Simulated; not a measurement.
**Property card for Cu3Au**

Cu₃Au (Cu3Au type, Pm-3m), a = b = c = 3.781 Å, α = β = γ = 90.00°.

Space group Pm-3m (No. 221), Cu3Au type; conventional cell a = b = c = 3.781 Å, α = β = γ = 90.00°.

Method: plane-wave PAW PBE. Geometry: relaxed at this level of theory. Other levels are named where they apply.

**Cell and energy**

```yaml
volume_per_atom: 13.51 Å³
density: 11.91 g/cm³
Formation energy from the elements (no fitted shifts): -43 meV/atom
```

**Electronic structure**

```yaml
electronic_character: metallic (no gap)
Density of states at the Fermi level: 0.26 states/eV per atom (mean over ±0.08 eV)
```

**Mechanics**

```yaml
Bulk modulus (Birch–Murnaghan fit): 141 GPa
Pressure derivative B′: 5.3
```

Measured values beside these (the calculation is for a static lattice, so differences also hold thermal and zero-point effects unless the basis says static lattice):

| quantity | measured | PBE | basis and source |
|---|---|---|---|
| a (Å) | 3.750 | 3.781 | temperature not stated; as given in Niraj K. Nepal, Santosh Adhikari, Jefferson E. Bates et al., Physical review. B. (2019), arXiv:1905.09348 |
| ΔH_f (eV/atom) | -0.07 | -0.04 | room temperature; 320 K; as given in Niraj K. Nepal, Santosh Adhikari, Jefferson E. Bates et al., Physical review. B. (2019), arXiv:1905.09348 |

The cell was relaxed with PBE under the symmetry of its start. The run is not spin-polarised. The references are the lowest solids computed at this level, not always the standard phases. Spin–orbit coupling is left out wherever it is not named.

Potentials: the later of the program's two PAW sets.
